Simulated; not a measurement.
# BNH (quartet): from Hartree-Fock to the top rungs at scale of all distances = 1.970, cc-pVDZ

Aim: climb from Hartree-Fock through coupled cluster and multireference methods for BNH (quartet) at one geometry and basis, and see what each rung misses.

Computed with an electronic-structure code, Gaussian basis. Level: cc-pVDZ, core rule «outside noble gas», up to 2 orbitals frozen.

Plan: UHF; CCSD(T) on ROHF; CCSD(T) on UHF; BCCD(T) on ROHF; CISD; CCSDT(Q) on ROHF; CCSDT(Q) on UHF; CASSCF and MRCISD+Q, 5 electrons in 5 orbitals; CASSCF and NEVPT2, 5 electrons in 5 orbitals; CASSCF and MRCISD+Q, 9 electrons in 9 orbitals; CASSCF and MRCISD+Q(relaxed), 9 electrons in 9 orbitals; CASSCF and NEVPT2, 9 electrons in 9 orbitals.

13 further runs of the same task are left out: 1 for a mislabelled method, 10 that didn't finish, 2 set aside as unsound or not needed.

## (1) The geometry

The geometry derives from a PBE0/def2-TZVP stationary point (not a proven minimum). All distances are scaled together.

3 atoms, charge 0, spin multiplicity 4.

Atoms are counted from 1 here; the program's logs count them from 0.

No contacts short enough for the rule that draws bonds.

Geometry (Å):

```xyz
3
BHN
B     0.00000    0.15711    1.70164
N     0.00000   -0.23171   -1.15822
H     0.00000    1.53472   -2.15650
```

In the tables R marks a restricted open-shell determinant and U an unrestricted one; 'pair' is the active space of 5 electrons in 5 orbitals; 'valence' is the active space of 9 electrons in 9 orbitals; energies count from the table's Hartree-Fock row.

## (2) UHF

in.yaml

```yaml
crystal:
  periodic: [false, false, false]
  atoms:
    - {symbol: B, position_ang: [0.000000, 0.157111, 1.701637]}
    - {symbol: N, position_ang: [0.000000, -0.231706, -1.158216]}
    - {symbol: H, position_ang: [0.000000, 1.534718, -2.156497]}
basis:
  gaussian: {orbitals: cc-pVDZ}
magnetization: {spin_polarized: true, initial_magnetization: 3}
hamiltonian: {xc: hf}
output: {orbitals: {seedname: orbitals}}
```

Run with:

```bash
$ dft run in.yaml --threads 1 --pin off --events-out ev --progress --plain --max-ram 2393MiB
```

Standard output:

```text
Functional definition: HF
  name "HF"
  cite "Fock, Z. Phys. 61, 126 (1930) doi:10.1007/BF01340294"
  parent pbe
  exchange = exact_x
  correlation = 0
313 factors; integrals over basis functions are off by at most 8.6e-4 eV
mean field evaluation 1: about -2154.9980 eV, gradient 1.1e1 eV
mean field evaluation 2: about -2155.0001 eV, gradient 1.1e1 eV
mean field evaluation 4: about -2158.5811 eV, gradient 5.8e0 eV
mean field evaluation 8: about -2160.5850 eV, gradient 4.4e-1 eV
mean field evaluation 16: about -2160.5980 eV, gradient 3.1e-3 eV
mean field evaluation 32: about -2161.1019 eV, gradient 7.6e-3 eV
mean field evaluation 64: about -2161.1021 eV, gradient 1.5e-1 eV
mean field evaluation 96: about -2161.1019 eV, gradient 2.5e-3 eV
mean field evaluation 128: about -2160.7451 eV, gradient 2.1e0 eV
mean field evaluation 160: about -2160.9516 eV, gradient 2.9e0 eV
mean field evaluation 192: about -2154.7193 eV, gradient 5.3e0 eV
mean field evaluation 224: about -2161.1017 eV, gradient 3.6e-2 eV
mean field evaluation 256: about -2158.4296 eV, gradient 4.1e0 eV
mean field evaluation 288: about -2160.5824 eV, gradient 4.4e-1 eV
mean field evaluation 320: about -2156.3814 eV, gradient 6.0e0 eV
mean field -2161.10232816 eV, -79.4190457120 hartree, gradient 9.3e-6 eV, S^2 4.649849; 7 other end points of the search recorded, 0 dependent functions left out
reference -2161.10232816 eV, -79.4190457120 hartree; 8, 5 occupied and 25, 28 virtual orbitals, 313 factors
Total energy: -2161.10232816 eV, -79.4190457120 hartree
```

Wall time 0.78 s (1 thread of Arm Neoverse V1, shared host).

From the report: ⟨S²⟩ of the determinant 4.650 (pure quartet: 3.75). The determinant is far from a pure spin state, so its energy mixes those of several spin states (harmless only where they are near-degenerate, as at dissociation).

## (3) CCSD(T) on ROHF

in.yaml: that of step 2 with these lines changed.

```diff
@@ -8,4 +8,4 @@
   gaussian: {orbitals: cc-pVDZ}
-magnetization: {spin_polarized: true, initial_magnetization: 3}
-hamiltonian: {xc: hf}
-output: {orbitals: {seedname: orbitals}}
+magnetization: {spin_polarized: false, initial_magnetization: 3}
+correlation: {method: ccsd_t, electrons: outside_noble_gas}
+output: {forces: true}
```

Same command.

Standard output, cut to the lines that bear on the results:

```text
Functional definition: HF
  name "HF"
  cite "Fock, Z. Phys. 61, 126 (1930) doi:10.1007/BF01340294"
  parent pbe
[...]
313 factors; integrals over basis functions are off by at most 8.6e-4 eV
[...]
mean field -2158.15429604 eV, -79.3107075300 hartree, gradient 1.8e-6 eV, S^2 3.750000; 26 other end points of the search recorded, 0 dependent functions left out
[...]
determinant -2158.15429604 eV, -79.3107075300 hartree, with singles and doubles -2165.03929606 eV, -79.5637266138 hartree
determinant -2158.15246385 eV, -79.3106401983 hartree, with singles and doubles -2165.23176214 eV, -79.5707996119 hartree
determinant -2157.94245448 eV, -79.3029224963 hartree, with singles and doubles -2164.98492365 eV, -79.5617284645 hartree
determinant -2157.54518989 eV, -79.2883232918 hartree, with singles and doubles -2164.02652528 eV, -79.5265079741 hartree
[...]
2 core orbitals not correlated: weight in the atoms' cores, before any rotation towards them, 1.000 or more for the frozen orbitals, at most 0.000 for the correlated occupied ones
reference -2158.15246385 eV, -79.3106401983 hartree; 6, 3 occupied and 25, 28 virtual orbitals, 313 factors
second order -4.75368439 eV of doubles, -0.18810520 eV of singles
cycle   1  -5.74019529 eV  change    -1.1e0 eV  update   1.3e-1
[...]
cycle  37  -7.08180237 eV  change   -1.0e-6 eV  update   8.9e-7
perturbative correction -0.22467156 eV, -0.0082565277 hartree
WARN: these amplitudes may be one of several solutions (largest doubles amplitude 0.29, level shift 1.87 eV)
[...]
Total energy: -2165.45893779 eV, -79.5791481631 hartree
Atom 0 at     0.000000     0.157111     1.701637 Å, force     0.000000     0.006442     0.045521 eV/Å
Atom 1 at     0.000000    -0.231706    -1.158216 Å, force     0.000000     1.097062    -0.669567 eV/Å
Atom 2 at     0.000000     1.534718    -2.156497 Å, force     0.000000    -1.103504     0.624045 eV/Å
Dipole moment:    -0.000000     0.024976    -0.065442 e Å
```

Wall time 8.5 s (1 thread of Arm Neoverse V1, shared host).

From the report: correlation -7.3065 eV; T1 0.112; largest double amplitude 0.29. The report flags that the cluster equations may have other roots.

## (4) CCSD(T) on UHF

in.yaml: that of step 3 with these lines changed.

```diff
@@ -8,3 +8,3 @@
   gaussian: {orbitals: cc-pVDZ}
-magnetization: {spin_polarized: false, initial_magnetization: 3}
+magnetization: {spin_polarized: true, initial_magnetization: 3}
 correlation: {method: ccsd_t, electrons: outside_noble_gas}
```

The command is unchanged.

Standard output, cut to the lines that bear on the results:

```text
Functional definition: HF
  name "HF"
  cite "Fock, Z. Phys. 61, 126 (1930) doi:10.1007/BF01340294"
  parent pbe
[...]
313 factors; integrals over basis functions are off by at most 8.6e-4 eV
[...]
mean field -2161.10232816 eV, -79.4190457123 hartree, gradient 2.5e-10 eV, S^2 4.649849; 29 other end points of the search recorded, 0 dependent functions left out
determinant -2161.10232816 eV, -79.4190457123 hartree, with singles and doubles -2165.29061988 eV, -79.5729625940 hartree
determinant -2161.10192150 eV, -79.4190307678 hartree, with singles and doubles -2165.28982498 eV, -79.5729333819 hartree
determinant -2160.83665738 eV, -79.4092824910 hartree, with singles and doubles -2165.03651985 eV, -79.5636245901 hartree
determinant -2160.59804477 eV, -79.4005136393 hartree, with singles and doubles -2164.62833956 eV, -79.5486242409 hartree
[...]
determinant -2158.34687241 eV, -79.3177845809 hartree, with singles and doubles -2165.17537845 eV, -79.5687275493 hartree
2 core orbitals not correlated: weight in the atoms' cores, before any rotation towards them, 1.000 or more for the frozen orbitals, at most 0.000 for the correlated occupied ones
reference -2161.10232816 eV, -79.4190457123 hartree; 6, 3 occupied and 25, 28 virtual orbitals, 313 factors
second order -3.05848831 eV of doubles, -0.00000000 eV of singles
cycle   1  -4.23734623 eV  change   -1.3e-6 eV  update   4.6e-6
[...]
cycle  12  -4.23733188 eV  change  -2.8e-10 eV  update  9.7e-10
perturbative correction -0.09151860 eV, -0.0033632466 hartree
[...]
Total energy: -2165.43117865 eV, -79.5781280334 hartree
Atom 0 at     0.000000     0.157111     1.701637 Å, force     0.000000     0.010540     0.056299 eV/Å
Atom 1 at     0.000000    -0.231706    -1.158216 Å, force    -0.000000     1.060792    -0.666427 eV/Å
Atom 2 at     0.000000     1.534718    -2.156497 Å, force    -0.000000    -1.071333     0.610127 eV/Å
Dipole moment:    -0.000000     0.025598    -0.068106 e Å
```

Wall time 9 s (1 thread of Arm Neoverse V1, shared host).

From the report: ⟨S²⟩ of the determinant 4.650 (pure quartet: 3.75); correlation -4.3289 eV; T1 0.033; largest double amplitude 0.14. The determinant is far from a pure spin state, so its energy mixes those of several spin states (harmless only where they are near-degenerate, as at dissociation).

## (5) BCCD(T) on ROHF

in.yaml: that of step 4 with these lines changed.

```diff
@@ -8,4 +8,3 @@
   gaussian: {orbitals: cc-pVDZ}
-magnetization: {spin_polarized: true, initial_magnetization: 3}
-correlation: {method: ccsd_t, electrons: outside_noble_gas}
-output: {forces: true}
+magnetization: {spin_polarized: false, initial_magnetization: 3}
+correlation: {method: bccd_t, electrons: outside_noble_gas}
```

Launched as before.

Standard output, cut to the lines that bear on the results:

```text
Functional definition: HF
  name "HF"
  cite "Fock, Z. Phys. 61, 126 (1930) doi:10.1007/BF01340294"
  parent pbe
[...]
313 factors; integrals over basis functions are off by at most 8.6e-4 eV
[...]
mean field -2158.15429604 eV, -79.3107075300 hartree, gradient 1.8e-6 eV, S^2 3.750000; 26 other end points of the search recorded, 0 dependent functions left out
[...]
determinant -2158.15429604 eV, -79.3107075300 hartree, with singles and doubles -2165.03929606 eV, -79.5637266138 hartree
determinant -2158.15246385 eV, -79.3106401983 hartree, with singles and doubles -2165.23176214 eV, -79.5707996119 hartree
determinant -2157.94245448 eV, -79.3029224963 hartree, with singles and doubles -2164.98492365 eV, -79.5617284645 hartree
determinant -2157.54518989 eV, -79.2883232918 hartree, with singles and doubles -2164.02652528 eV, -79.5265079741 hartree
[...]
determinant -2157.78912518 eV, -79.2972877483 hartree, with singles and doubles -2165.01446711 eV, -79.5628141667 hartree
determinant -2157.78912518 eV, -79.2972877483 hartree, with singles and doubles -2165.23148268 eV, -79.5707893420 hartree
unrestricted determinant -2161.10232816 eV, -79.4190457120 hartree, S^2 4.6498
2 core orbitals not correlated: weight in the atoms' cores, before any rotation towards them, 1.000 or more for the frozen orbitals, at most 0.000 for the correlated occupied ones
reference -2158.15246385 eV, -79.3106401983 hartree; 6, 3 occupied and 25, 28 virtual orbitals, 313 factors
second order -4.75368439 eV of doubles, -0.18810520 eV of singles
cycle   1  -7.17152495 eV  change   -9.0e-2 eV  update   4.9e-2
[...]
cycle  20  -7.17713237 eV  change    2.4e-7 eV  update   8.4e-6
perturbative correction -0.10460772 eV, -0.0038442627 hartree
WARN: these amplitudes may be one of several solutions (largest doubles amplitude 0.11, level shift 1.87 eV)
Total energy: -2165.43420394 eV, -79.5782392106 hartree
```

Run time: 8 s. Hardware: 1 thread of Arm Neoverse V1, shared host.

From the report: correlation -7.2817 eV; largest double amplitude 0.11. The report flags that the cluster equations may have other roots.

## (6) CISD

in.yaml: that of step 5 with these lines changed.

```diff
@@ -9,2 +9,2 @@
 magnetization: {spin_polarized: false, initial_magnetization: 3}
-correlation: {method: bccd_t, electrons: outside_noble_gas}
+correlation: {active_space: {ras: {orbitals: [3, 3, 25], electrons: 9, max_holes: 2, max_particles: 2}, fixed_orbitals: true}}
```

Same command.

Standard output, cut to the lines that bear on the results:

```text
Functional definition: HF
  name "HF"
  cite "Fock, Z. Phys. 61, 126 (1930) doi:10.1007/BF01340294"
  parent pbe
[...]
313 factors; integrals over basis functions are off by at most 8.6e-4 eV
[...]
mean field -2158.15429604 eV, -79.3107075300 hartree, gradient 1.8e-6 eV, S^2 3.750000; 17 other end points of the search recorded, 0 dependent functions left out
reference -2158.15429604 eV, -79.3107075300 hartree; 8, 5 occupied and 25, 28 virtual orbitals, 313 factors
state -2164.33785126 eV, -79.5379489930 hartree
Total energy: -2164.33785126 eV, -79.5379489930 hartree
```

Wall time 2.5 s (1 thread of Arm Neoverse V1, shared host).

From the report: 39,204 determinants.

## (7) CCSDT(Q) on ROHF

in.yaml: that of step 6 with these lines changed.

```diff
@@ -9,2 +9,2 @@
 magnetization: {spin_polarized: false, initial_magnetization: 3}
-correlation: {active_space: {ras: {orbitals: [3, 3, 25], electrons: 9, max_holes: 2, max_particles: 2}, fixed_orbitals: true}}
+correlation: {method: ccsdt_q, electrons: outside_noble_gas}
```

Same command.

Standard output, cut to the lines that bear on the results:

```text
Functional definition: HF
  name "HF"
  cite "Fock, Z. Phys. 61, 126 (1930) doi:10.1007/BF01340294"
  parent pbe
[...]
568 factors; integrals over basis functions are off by at most 1.4e-7 eV
[...]
mean field -2158.15436377 eV, -79.3107100189 hartree, gradient 1.8e-6 eV, S^2 3.750000; 26 other end points of the search recorded, 0 dependent functions left out
[...]
determinant -2158.15436377 eV, -79.3107100189 hartree, with singles and doubles -2165.03936902 eV, -79.5637292950 hartree
determinant -2158.15253340 eV, -79.3106427542 hartree, with singles and doubles -2165.23183677 eV, -79.5708023546 hartree
determinant -2157.94250374 eV, -79.3029243065 hartree, with singles and doubles -2164.98496013 eV, -79.5617298051 hartree
determinant -2157.54525595 eV, -79.2883257196 hartree, with singles and doubles -2164.02656392 eV, -79.5265093943 hartree
[...]
determinant -2157.78920184 eV, -79.2972905656 hartree, with singles and doubles -2165.01454260 eV, -79.5628169412 hartree
determinant -2157.78920184 eV, -79.2972905656 hartree, with singles and doubles -2165.23155987 eV, -79.5707921786 hartree
unrestricted determinant -2161.10240223 eV, -79.4190484343 hartree, S^2 4.6498
2 core orbitals not correlated: weight in the atoms' cores, before any rotation towards them, 1.000 or more for the frozen orbitals, at most 0.000 for the correlated occupied ones
reference -2158.15253340 eV, -79.3106427542 hartree; 6, 3 occupied and 25, 28 virtual orbitals, 568 factors
second order -4.75372673 eV of doubles, -0.18810308 eV of singles
cycle   1  -5.74020610 eV  change    -1.1e0 eV  update   1.3e-1
[...]
cycle  45  -7.36017301 eV  change    1.2e-7 eV  update   7.8e-7
perturbative correction -0.01806857 eV, -0.0006640078 hartree
WARN: these amplitudes may be one of several solutions (largest doubles amplitude 0.37, level shift 1.87 eV)
Total energy: -2165.53077498 eV, -79.5817881310 hartree
```

Run time: 24 s. Hardware: 1 thread of Arm Neoverse V1, shared host.

From the report: correlation -7.3782 eV; T1 0.083; largest double amplitude 0.37. The report flags that the cluster equations may have other roots.

## (8) CCSDT(Q) on UHF

in.yaml: that of step 7 with these lines changed.

```diff
@@ -8,3 +8,3 @@
   gaussian: {orbitals: cc-pVDZ}
-magnetization: {spin_polarized: false, initial_magnetization: 3}
+magnetization: {spin_polarized: true, initial_magnetization: 3}
 correlation: {method: ccsdt_q, electrons: outside_noble_gas}
```

The command is unchanged.

Standard output, cut to the lines that bear on the results:

```text
Functional definition: HF
  name "HF"
  cite "Fock, Z. Phys. 61, 126 (1930) doi:10.1007/BF01340294"
  parent pbe
[...]
568 factors; integrals over basis functions are off by at most 1.4e-7 eV
[...]
mean field -2161.10240224 eV, -79.4190484345 hartree, gradient 2.6e-10 eV, S^2 4.649848; 31 other end points of the search recorded, 0 dependent functions left out
determinant -2161.10240224 eV, -79.4190484345 hartree, with singles and doubles -2165.29069433 eV, -79.5729653299 hartree
determinant -2161.10199229 eV, -79.4190333691 hartree, with singles and doubles -2165.28989652 eV, -79.5729360108 hartree
determinant -2160.83671614 eV, -79.4092846503 hartree, with singles and doubles -2165.03657746 eV, -79.5636267070 hartree
determinant -2160.59811298 eV, -79.4005161460 hartree, with singles and doubles -2164.62840749 eV, -79.5486267375 hartree
[...]
determinant -2161.10240224 eV, -79.4190484345 hartree, with singles and doubles -2165.33974523 eV, -79.5747679174 hartree
determinant -2161.10199229 eV, -79.4190333691 hartree, with singles and doubles -2165.33948886 eV, -79.5747584959 hartree
determinant -2160.83671614 eV, -79.4092846503 hartree, with singles and doubles -2165.08567815 eV, -79.5654311241 hartree
determinant -2158.34693750 eV, -79.3177869728 hartree, with singles and doubles -2165.17544735 eV, -79.5687300816 hartree
2 core orbitals not correlated: weight in the atoms' cores, before any rotation towards them, 1.000 or more for the frozen orbitals, at most 0.000 for the correlated occupied ones
reference -2161.10240224 eV, -79.4190484345 hartree; 6, 3 occupied and 25, 28 virtual orbitals, 568 factors
second order -3.05849403 eV of doubles, -0.00000000 eV of singles
cycle   1  -3.76204212 eV  change   -7.0e-1 eV  update   7.4e-2
[...]
cycle   8  -4.42008985 eV  change   -3.1e-7 eV  update   2.5e-7
perturbative correction -0.00620846 eV, -0.0002281568 hartree
Total energy: -2165.52870055 eV, -79.5817118970 hartree
```

It took 34 s on 1 thread of Arm Neoverse V1, shared host.

From the report: ⟨S²⟩ of the determinant 4.650 (pure quartet: 3.75); correlation -4.4263 eV; T1 0.054; largest double amplitude 0.27. The determinant is far from a pure spin state, so its energy mixes those of several spin states (harmless only where they are near-degenerate, as at dissociation).

## (9) CASSCF and MRCISD+Q, 5 electrons in 5 orbitals

in.yaml: that of step 8 with these lines changed.

```diff
@@ -8,3 +8,3 @@
   gaussian: {orbitals: cc-pVDZ}
-magnetization: {spin_polarized: true, initial_magnetization: 3}
-correlation: {method: ccsdt_q, electrons: outside_noble_gas}
+magnetization: {spin_polarized: false, initial_magnetization: 3}
+correlation: {method: fic_mrcisd_q, electrons: outside_noble_gas, active_space: {window: {electrons: 5, orbitals: 5}}}
```

The command is unchanged.

Standard output, cut to the lines that bear on the results:

```text
Functional definition: HF
  name "HF"
  cite "Fock, Z. Phys. 61, 126 (1930) doi:10.1007/BF01340294"
  parent pbe
[...]
313 factors; integrals over basis functions are off by at most 8.6e-4 eV
[...]
mean field -2158.15429604 eV, -79.3107075300 hartree, gradient 1.8e-6 eV, S^2 3.750000; 17 other end points of the search recorded, 0 dependent functions left out
reference -2158.15429604 eV, -79.3107075300 hartree; 8, 5 occupied and 25, 28 virtual orbitals, 313 factors
state -2161.17576745 eV, -79.4217445563 hartree
contracted CI cycle   1: correlation 0.00000000 eV, 0.0000000000 hartree, residual 1.62e1 eV
contracted CI cycle   2: correlation -3.92613133 eV, -0.1442826652 hartree, residual 2.08e0 eV
contracted CI cycle   3: correlation -4.03185746 eV, -0.1481680289 hartree, residual 7.44e-1 eV
contracted CI cycle   4: correlation -4.04297012 eV, -0.1485764113 hartree, residual 2.43e-1 eV
contracted CI cycle   5: correlation -4.04412225 eV, -0.1486187515 hartree, residual 7.54e-2 eV
contracted CI cycle   6: correlation -4.04422364 eV, -0.1486224773 hartree, residual 2.07e-2 eV
contracted CI cycle   7: correlation -4.04423454 eV, -0.1486228779 hartree, residual 9.43e-3 eV
contracted CI cycle   8: correlation -4.04423708 eV, -0.1486229714 hartree, residual 5.05e-3 eV
contracted CI cycle   9: correlation -4.04423757 eV, -0.1486229896 hartree, residual 1.65e-3 eV
contracted CI cycle  10: correlation -4.04423764 eV, -0.1486229918 hartree, residual 5.77e-4 eV
state -2161.17576745 eV, -79.4217445563 hartree; corrected -2165.58615223 eV, -79.5838232073 hartree
Total energy: -2165.58615223 eV, -79.5838232073 hartree
```

Wall time 2.1 s (1 thread of Arm Neoverse V1, shared host).

From the report: 17 determinants; active occupations 1.49, 1.00, 1.00, 1.00, 0.51.

## (10) CASSCF and NEVPT2, 5 electrons in 5 orbitals

in.yaml: that of step 9 with these lines changed.

```diff
@@ -9,2 +9,2 @@
 magnetization: {spin_polarized: false, initial_magnetization: 3}
-correlation: {method: fic_mrcisd_q, electrons: outside_noble_gas, active_space: {window: {electrons: 5, orbitals: 5}}}
+correlation: {method: sc_nevpt2, electrons: outside_noble_gas, active_space: {window: {electrons: 5, orbitals: 5}}}
```

Same command.

Standard output, cut to the lines that bear on the results:

```text
Functional definition: HF
  name "HF"
  cite "Fock, Z. Phys. 61, 126 (1930) doi:10.1007/BF01340294"
  parent pbe
[...]
313 factors; integrals over basis functions are off by at most 8.6e-4 eV
[...]
mean field -2158.15429604 eV, -79.3107075300 hartree, gradient 1.8e-6 eV, S^2 3.750000; 17 other end points of the search recorded, 0 dependent functions left out
reference -2158.15429604 eV, -79.3107075300 hartree; 8, 5 occupied and 25, 28 virtual orbitals, 313 factors
state -2161.17576745 eV, -79.4217445563 hartree
state -2161.17576745 eV, -79.4217445563 hartree; corrected -2164.42363089 eV, -79.5411013362 hartree
Total energy: -2164.42363089 eV, -79.5411013362 hartree
```

Run time: 1.9 s. Hardware: 1 thread of Arm Neoverse V1, shared host.

From the report: 17 determinants; active occupations 1.49, 1.00, 1.00, 1.00, 0.51.

(Continued in part 2 of 2.)
